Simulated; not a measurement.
## Chalcopyrite AgAlSe2, band gap

Reference value: 2.55 eV (measured, temperature not stated, not corrected to a static lattice, direct or pseudo-direct at Γ; as tabulated in Ghosh et al. (2024), arXiv:2401.16805).

Task: What do LDA+SOC, PBE+SOC, PBEsol+SOC, r²SCAN+SOC, HSE06+SOC give, and how far is each from the reference?

Result: 
| level (code) | value (eV) | difference (eV) |
|---|---|---|
| LDA+SOC | 0.96 | -1.59 |
| PBE+SOC | 1.19 | -1.36 |
| PBEsol+SOC | 1.07 | -1.48 |
| r²SCAN+SOC | 1.75 | -0.80 |
| HSE06+SOC | 2.25 | -0.3 |

The best agreement in this table is that of HSE06+SOC (-0.3 eV). Farthest off: LDA+SOC (-1.59 eV). Within 1 eV: r²SCAN+SOC, HSE06+SOC. The least costly first-principles kind among them: DFT without exact exchange (r²SCAN+SOC). All 5 levels lie below the reference.

Density-functional values are differences of (generalised) Kohn–Sham levels of a static lattice; semilocal ones lie below quasiparticle gaps as a rule. Measured values hold zero-point and thermal shifts unless a correction is named.  Values are at the measured cell (atoms relaxed with PBEsol). Cutoffs and k meshes differ between the levels. The program's density-functional and Hartree–Fock values are scalar-relativistic unless marked +SOC, with PAW data made under PBE.

Differences are worked out from the printed values.

The program is a code for electronic structure.
